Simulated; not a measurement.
Consider the following.

Mg₂Sn:
Space group Fm-3m (No. 225); a = 6.664 Å, b = 6.664 Å, c = 6.664 Å, α = 90.00°, β = 90.00°, γ = 90.00°

| atom | site | symmetry | x | y | z |
|---|---|---|---|---|---|
| Sn | 4a | m-3m | 0.0000 | 0.0000 | 0.0000 |
| Mg | 8c | -43m | 0.2500 | 0.2500 | 0.2500 |
(The calculation used a cell of 3 atoms; values per cell refer to that cell.)

This is the LDA-relaxed structure.

Task: All from DFT-LDA with PAW potentials, unless another level is named. Estimate the formation energy from the elements (no fitted shifts).

Result: -0.24 eV/atom.

Task: Predict the density of states at the Fermi level.

Result: 0.04 states/eV per atom (mean over ±0.08 eV).

The cell was relaxed with LDA under the symmetry of its start; of distortions, only those at the zone centre were tested. The volume moved by -16 % from the start of the relaxation. The measured gap is 0.36 eV (indirect, Γ–X; temperature not stated; as given in Byungki Ryu, Sungjin Park, Eun-Ae Choi et al., Journal of the Korean Physical Society (2019), arXiv:1905.06140), which this level misses. The references are the lowest solids computed at this level, not always the standard phases. Spin–orbit coupling is left out wherever it is not named.

Potentials: the later of the program's two PAW sets.
